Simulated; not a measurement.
Problem. Rh (fcc (Cu type), Fm-3m) is relaxed with plane-wave PAW PBEsol. What lattice parameters of the conventional cell result?

Solution. a = 3.780 Å.

Measured, for comparison: a (Å) 3.794 [static lattice; 0 K; as given in Daniel Mejia-Rodriguez, S. B. Trickey, Physical review. B. (2018), arXiv:1807.09216] against 3.780. The calculation is for a static lattice.

Symmetry was held in the PBEsol relaxation. The run is not spin-polarised.

Potentials: the earlier of the program's two PAW sets. The files were generated under PBE; for other functionals the program regenerates the frozen cores, and for LDA and PBEsol the local potential too.
